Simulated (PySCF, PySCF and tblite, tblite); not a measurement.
# C₄H₉NO: conformers and averaged spectra, part 2 of 2

PySCF and tblite. Atoms count from 0.

## (9) Couplings, conformer 1: B3LYP/pcSseg-1+pcJ-1

Job settings and geometry (Å):

```
{"job": {"xc": "B3LYP", "basis": {"default": "pcSseg-1", "H": "pcJ-1"}, "nuclei": ["H", "F", "P", "Si", "B"], "kind": "j"}, "charge": 0, "multiplicity": 1}
C     -1.431227    -0.879364    -0.074652
C     -0.156736    -0.070966     0.121451
C     -0.443303     1.429462     0.188508
C      0.798742    -0.324973    -1.041498
N      2.103932    -0.485557    -0.698529
O      0.419971    -0.342547    -2.194965
H     -2.168041    -0.647053     0.708954
H     -1.231482    -1.961324    -0.050029
H     -1.868322    -0.643080    -1.055835
H      0.331406    -0.380259     1.062909
H     -0.901576     1.765833    -0.753999
H     -1.136566     1.658763     1.012053
H      0.478140     2.011498     0.343942
H      2.411990    -0.486847     0.261769
H      2.783141    -0.619074    -1.436268
```

The program printed:

```text
coarse grid: 12072 points
cycle   1  E = -287.6056095595  dE =  6.806e-01  |g| = 9.294e-01  |ddm| = 2.902e+00
cycle   2  E = -286.9230025768  dE =  6.826e-01  |g| = 2.033e+00  |ddm| = 2.974e+00
cycle   3  E = -287.7620447716  dE = -8.390e-01  |g| = 2.979e-01  |ddm| = 2.457e+00
cycle   4  E = -287.7798994086  dE = -1.785e-02  |g| = 1.033e-01  |ddm| = 2.735e-01
cycle   5  E = -287.7819972161  dE = -2.098e-03  |g| = 2.093e-02  |ddm| = 6.653e-02
cycle   6  E = -287.7820807989  dE = -8.358e-05  |g| = 8.144e-03  |ddm| = 1.940e-02
cycle   7  E = -287.7820953725  dE = -1.457e-05  |g| = 1.687e-03  |ddm| = 7.145e-03
cycle   8  E = -287.7820959381  dE = -5.656e-07  |g| = 5.089e-04  |ddm| = 1.855e-03
final grid: 115384 points
cycle   9  E = -287.8386291293  dE = -3.612e-05  |g| = 7.405e-03  |ddm| = 2.322e-02
cycle  10  E = -287.8386062326  dE =  2.290e-05  |g| = 1.307e-02  |ddm| = 1.365e-02
cycle  11  E = -287.8386400251  dE = -3.379e-05  |g| = 2.362e-03  |ddm| = 1.002e-02
cycle  12  E = -287.8386411126  dE = -1.087e-06  |g| = 1.399e-04  |ddm| = 1.945e-03
cycle  13  E = -287.8386411158  dE = -3.198e-09  |g| = 8.263e-05  |ddm| = 1.940e-04
cycle  14  E = -287.8386411173  dE = -1.483e-09  |g| = 1.818e-05  |ddm| = 7.466e-05
cycle  15  E = -287.8386411173  dE = -6.253e-11  |g| = 5.239e-06  |ddm| = 1.676e-05
converged SCF energy = -287.8386411173

Indirect spin-spin couplings (Hz)
  i      j    bonds     total        FC       PSO       DSO        SD
  6 H    7 H    2    -13.446   -13.331     2.327    -2.442         -
  6 H    8 H    2    -13.391   -13.278     2.269    -2.382         -
  6 H    9 H    3      2.658     2.746     0.325    -0.414         -
  6 H   10 H    4     -0.426    -0.313     0.325    -0.437         -
  6 H   12 H    4     -0.198     0.030     1.268    -1.496         -
  6 H   14 H    5      0.483     0.722     1.356    -1.595         -
  7 H    8 H    2    -14.902   -14.819     2.130    -2.212         -
  7 H    9 H    3      4.478     4.529     0.082    -0.132         -
  7 H   10 H    4     -0.547    -0.309     1.337    -1.575         -
  7 H   11 H    4     -0.311    -0.084     1.239    -1.465         -
  7 H   12 H    4      3.138     3.369     1.540    -1.771         -
  8 H    9 H    3     14.350    14.715     2.285    -2.651         -
  8 H   11 H    4     -0.474    -0.335     0.475    -0.615         -
  8 H   12 H    4     -0.612    -0.372     1.289    -1.528         -
  8 H   13 H    5     -0.286    -0.044     1.190    -1.433         -
  8 H   14 H    5     -0.309    -0.062     1.137    -1.384         -
  9 H   10 H    3     14.974    15.345     2.283    -2.654         -
  9 H   11 H    3      4.010     4.078     0.231    -0.300         -
  9 H   12 H    3      3.842     3.887     0.147    -0.192         -
  9 H   13 H    4      0.181    -0.174    -2.152     2.507         -
  9 H   14 H    4      0.818     1.116     1.810    -2.107         -
 10 H   11 H    2    -13.742   -13.626     2.250    -2.366         -
 10 H   12 H    2    -14.212   -14.114     2.163    -2.260         -
 10 H   13 H    5     -0.230    -0.011     1.011    -1.230         -
 10 H   14 H    5     -0.213     0.006     1.016    -1.235         -
 11 H   12 H    2    -13.712   -13.596     2.305    -2.422         -
 11 H   13 H    5     -0.171    -0.056     0.626    -0.741         -
 13 H   14 H    2      7.477     7.335     5.962    -5.820         -
```

Run time: 15 s. Hardware: 1 thread of Arm Neoverse V2, shared host; peak memory 0.86 GiB.

Key values: HOMO -6.94 eV, LUMO 0.59 eV; dipole 3.70 D.

## (10) Couplings, conformer 2: B3LYP/pcSseg-1+pcJ-1

Job settings and geometry (Å):

```
{"job": {"xc": "B3LYP", "basis": {"default": "pcSseg-1", "H": "pcJ-1"}, "nuclei": ["H", "F", "P", "Si", "B"], "kind": "j"}, "charge": 0, "multiplicity": 1}
C     -0.884138    -1.295939    -0.190896
C     -0.375430    -0.047474     0.529034
C     -0.872437     1.234772    -0.129579
C      1.142791    -0.115065     0.671893
N      1.852593     0.201225    -0.445107
O      1.679394    -0.467498     1.702195
H     -1.984879    -1.312321    -0.210595
H     -0.538110    -2.210495     0.312797
H     -0.529145    -1.328767    -1.233787
H     -0.731275    -0.076158     1.570187
H     -0.600052     1.286235    -1.197575
H     -1.971061     1.286932    -0.084228
H     -0.471726     2.131628     0.366281
H      1.414451     0.539217    -1.288730
H      2.861869     0.164478    -0.396832
```

The program printed:

```text
coarse grid: 12072 points
cycle   1  E = -287.6070903151  dE =  6.741e-01  |g| = 9.229e-01  |ddm| = 2.901e+00
cycle   2  E = -286.9423202553  dE =  6.648e-01  |g| = 2.008e+00  |ddm| = 2.999e+00
cycle   3  E = -287.7590076740  dE = -8.167e-01  |g| = 3.078e-01  |ddm| = 2.489e+00
cycle   4  E = -287.7782379513  dE = -1.923e-02  |g| = 1.043e-01  |ddm| = 2.885e-01
cycle   5  E = -287.7803889792  dE = -2.151e-03  |g| = 2.201e-02  |ddm| = 6.756e-02
cycle   6  E = -287.7804827032  dE = -9.372e-05  |g| = 7.997e-03  |ddm| = 1.930e-02
cycle   7  E = -287.7804967034  dE = -1.400e-05  |g| = 1.605e-03  |ddm| = 6.746e-03
cycle   8  E = -287.7804972321  dE = -5.288e-07  |g| = 5.492e-04  |ddm| = 2.010e-03
final grid: 115384 points
cycle   9  E = -287.8364949836  dE = -3.659e-05  |g| = 7.256e-03  |ddm| = 1.999e-02
cycle  10  E = -287.8364725857  dE =  2.240e-05  |g| = 1.282e-02  |ddm| = 1.345e-02
cycle  11  E = -287.8365054295  dE = -3.284e-05  |g| = 2.352e-03  |ddm| = 1.021e-02
cycle  12  E = -287.8365064947  dE = -1.065e-06  |g| = 1.697e-04  |ddm| = 1.903e-03
cycle  13  E = -287.8365064998  dE = -5.020e-09  |g| = 9.457e-05  |ddm| = 2.402e-04
cycle  14  E = -287.8365065017  dE = -1.914e-09  |g| = 2.241e-05  |ddm| = 8.531e-05
cycle  15  E = -287.8365065018  dE = -9.754e-11  |g| = 6.999e-06  |ddm| = 2.072e-05
converged SCF energy = -287.8365065018

Indirect spin-spin couplings (Hz)
  i      j    bonds     total        FC       PSO       DSO        SD
  6 H    7 H    2    -14.353   -14.219     2.294    -2.428         -
  6 H    8 H    2    -13.715   -13.626     2.223    -2.313         -
  6 H    9 H    3      4.594     4.656     0.224    -0.286         -
  6 H   10 H    4     -0.414    -0.304     0.301    -0.411         -
  6 H   12 H    4     -0.308    -0.079     1.294    -1.523         -
  6 H   13 H    5     -0.313    -0.182     0.689    -0.821         -
  6 H   14 H    5     -0.307    -0.048     1.461    -1.720         -
  7 H    8 H    2    -13.967   -13.870     2.173    -2.270         -
  7 H    9 H    3      3.831     3.860     0.116    -0.145         -
  7 H   10 H    4     -0.485    -0.248     1.295    -1.533         -
  7 H   11 H    4     -0.407    -0.181     1.255    -1.481         -
  7 H   12 H    4      3.118     3.347     1.542    -1.771         -
  7 H   13 H    5     -0.162     0.018     0.682    -0.862         -
  8 H    9 H    3     15.349    15.716     2.293    -2.659         -
  8 H   10 H    4     -0.154    -0.328    -1.100     1.274         -
  8 H   11 H    4     -0.440    -0.299     0.499    -0.640         -
  8 H   12 H    4     -0.580    -0.351     1.277    -1.507         -
  8 H   13 H    5      0.182    -0.077    -1.499     1.757         -
  8 H   14 H    5     -0.228    -0.058     0.900    -1.070         -
  9 H   10 H    3     15.984    16.345     2.282    -2.644         -
  9 H   11 H    3      4.889     4.935     0.130    -0.176         -
  9 H   12 H    3      3.060     3.128     0.246    -0.314         -
  9 H   14 H    4      1.509     1.879     1.858    -2.228         -
 10 H   11 H    2    -15.132   -15.079     2.129    -2.181         -
 10 H   12 H    2    -13.135   -13.062     2.182    -2.255         -
 10 H   14 H    5     -0.223    -0.034     1.154    -1.343         -
 11 H   12 H    2    -14.467   -14.337     2.288    -2.418         -
 11 H   13 H    5     -0.401    -0.297     0.737    -0.841         -
 11 H   14 H    5     -0.576    -0.308     1.537    -1.805         -
 12 H   14 H    5     -0.184     0.015     0.953    -1.152         -
 13 H   14 H    2      6.909     6.742     5.833    -5.665         -
```

It took 16 s on 1 thread of Arm Neoverse V2, shared host; peak memory 0.86 GiB.

Key values: HOMO -6.84 eV, LUMO 0.57 eV; dipole 3.76 D.

## (11) Averages: properties at WP04/pcSseg-1 in chloroform

Job settings and geometry (Å):

```
{"job": {"study": "conf", "smiles": "CC(C)C(N)=O", "search": {"seed": 6249, "n_embed": 90, "ff_keep": 18, "window": 3.0, "nmax": 8, "temps": [150, 200, 250, 298.15, 400], "t_ref": 298.15, "order": 0.002, "geom": true}, "level": {"nmr": {"xc": "WP04", "basis": "pcSseg-1", "solvent": "chloroform"}, "sp": {"xc": "B3LYP", "basis": "def2-TZVP", "solvent": "chloroform"}, "j": {"xc": "B3LYP", "basis": {"default": "pcSseg-1", "H": "pcJ-1"}, "nuclei": ["H", "F", "P", "Si", "B"], "top": 4}}, "kind": "conf"}, "charge": 0, "multiplicity": 1}
C     -1.431227    -0.879364    -0.074652
C     -0.156736    -0.070966     0.121451
C     -0.443303     1.429462     0.188508
C      0.798742    -0.324973    -1.041498
N      2.103932    -0.485557    -0.698529
O      0.419971    -0.342547    -2.194965
H     -2.168041    -0.647053     0.708954
H     -1.231482    -1.961324    -0.050029
H     -1.868322    -0.643080    -1.055835
H      0.331406    -0.380259     1.062909
H     -0.901576     1.765833    -0.753999
H     -1.136566     1.658763     1.012053
H      0.478140     2.011498     0.343942
H      2.411990    -0.486847     0.261769
H      2.783141    -0.619074    -1.436268
```

The program printed:

```text
conformer  sym    E(xTB)   E(DFT)   G(298.15 K)  weight  dipole/D
    1     C1      0.000    0.000    0.000   0.8147    4.659
    2     C1      0.296    0.764    0.878   0.1852    4.704

mean shielding (ppm) by class
class atoms           150 K      200 K      250 K   298.15 K      400 K
  0 C  0,2          150.208    150.195    150.183    150.173    150.158
  1 C  1            132.063    131.912    131.769    131.651     131.46
  2 C  3             -9.366     -9.339     -9.314     -9.292     -9.258
  3 N  4            132.036    132.299    132.546    132.751    133.082
  4 O  5            -42.133    -43.225    -44.252    -45.104    -46.481
  5 H  6,7,8         30.436     30.435     30.434     30.433     30.432
  6 H  9             29.615      29.61     29.604       29.6     29.593
  7 H  13,14         26.497     26.497     26.497     26.496     26.496
```

The search (ETKDG and KDG, MMFF94s, GFN2-xTB) embedded 90 structures, kept 2 distinct ones after the force field and 2 after xTB; 2 were carried on (window 3.0 kcal/mol at the search's own energies). Energies: B3LYP/def2-TZVP in chloroform with D3(BJ).

Conformer by conformer (298 K):

| no. | group | mirror pair | ΔE xTB | ΔE DFT | ΔG | weight (%) | μ (D) | C0–C1–C3–O5 (°) | O5–C3–N4–H13 (°) | A, B, C (GHz) |
| --- | --- | --- | --- | --- | --- | --- | --- | --- | --- | --- |
| 1 | C1 | yes | 0.00 | 0.00 | 0.00 | 81.5 | 4.66 | 44 | -179 | 4.93, 2.79, 2.43 |
| 2 | C1 | yes | 0.30 | 0.76 | 0.88 | 18.5 | 4.70 | -99 | -177 | 4.83, 2.77, 2.44 |

Energies in kcal/mol. ΔG holds xTB vibrations and rotation, symmetry numbers and mirror pairs.

Weights (%) by temperature:

| no. | 150 K | 200 K | 250 K | 298 K | 400 K |
| --- | --- | --- | --- | --- | --- |
| 1 | 94.7 | 89.9 | 85.3 | 81.5 | 75.3 |
| 2 | 5.3 | 10.1 | 14.7 | 18.5 | 24.7 |

How the weights hang on the way they are made:

| scheme | 1 | 2 | mean μ (D) |
| --- | --- | --- | --- |
| DFT free energy | 81 | 19 | 4.67 |
| DFT energy, symmetry counted | 78 | 22 | 4.67 |
| DFT energy alone | 78 | 22 | 4.67 |
| xTB energy, symmetry counted | 62 | 38 | 4.68 |
| xTB free energy | 67 | 33 | 4.67 |
| lowest conformer only | 100 | 0 | 4.66 |
| equal weights | 50 | 50 | 4.68 |

Shifts against references run at the same level (¹⁵N NH3 249.6, ¹³C TMS 173.1, ¹H TMS 31.55, ¹⁷O H2O 324.9 ppm of shielding), by class of atoms, at 298 K:

| atoms | environment | no. 1 | no. 2 | average | measured |
| --- | --- | --- | --- | --- | --- |
| C3 | amide carbonyl carbon | 182.5 | 182.0 | 182.4 | – |
| C1 | sp3 CH α to a carbonyl | 40.9 | 44.0 | 41.5 | 34.9 |
| C0, C2 | methyl carbon | 22.9 | 23.2 | 22.9 | 19.5 |
| H13, H14 | hydrogen on an amide-type nitrogen | 5.05 | 5.06 | 5.05 | – |
| H9 | hydrogen on an sp3 CH α to a carbonyl | 1.93 | 2.04 | 1.95 | 2.44 |
| H6, H7, H8 and 3 more | hydrogen on a methyl carbon | 1.11 | 1.14 | 1.11 | 1.18 |
| N4 | amide-type nitrogen | 117.9 | 112.5 | 116.9 | – |
| O5 | amide-type carbonyl oxygen | 365.8 | 388.2 | 370.0 | – |

Measured: solution, not stated per compound (mostly CDCl3 or CCl4); Pretsch, Buehlmann, Badertscher, Structure Determination of Organic Compounds, 4th ed. (2009).

Couplings (Hz, B3LYP/pcSseg-1+pcJ-1; one pair named for each class, the eight largest averages at most for each number of bonds), from conformers that hold 100 % of the weight:

| pair | bonds | no. 1 | no. 2 | average |
| --- | --- | --- | --- | --- |
| H6–H7 | 2 | -13.9 | -14.1 | -13.9 |
| H13–H14 | 2 | 7.5 | 6.9 | 7.4 |
| H6–H9 | 3 | 7.4 | 8.0 | 7.5 |
| H9–H13 | 4 | 0.5 | 0.8 | 0.6 |

Effective distances for nuclear Overhauser effects, ⟨r⁻⁶⟩^(−1/6) as a mean over all pairs of two classes, so longer than the nearest pair where a class holds remote atoms (Å): H9···H13 2.56; H6···H9 2.62; H6···H13 3.64.

## (12) Outcome

This closing draws on all 2 parts.

| quantity | value |
| --- | --- |
| conformers | 2; the first in weight is no. 1 (C1), 81 % at 298 K |
| root-mean-square dipole | 4.67 D |
| averaged ¹³C shifts (WP04/pcSseg-1 in chloroform) | 182.4, 41.5, 22.9 ppm |
| averaged ¹H shifts (WP04/pcSseg-1 in chloroform) | 5.05, 1.95, 1.11 ppm |

Conformer 1 leads with 81 % at 298 K, and its share goes from 95 % at 150 K to 75 % at 400 K. Among conformers over 5 %, C1 differs by 3.1 ppm, while the average moves by 0.6 ppm from 150 to 400 K. Against 2 measured ¹³C shifts the average misses by 5.0 ppm, the leading conformer alone by 4.7 ppm. Against 2 measured ¹H shifts the average misses by 0.28 ppm, the leading conformer alone by 0.29 ppm. Vibration is missing from the shifts, so part of that gap is not the functional's. Where an open-chain amide-type bond turns slowly on the NMR time scale, such averages don't hold. Protons on O, N, S or Se exchange and bind to solvent, so their values hold for the lone molecule only.
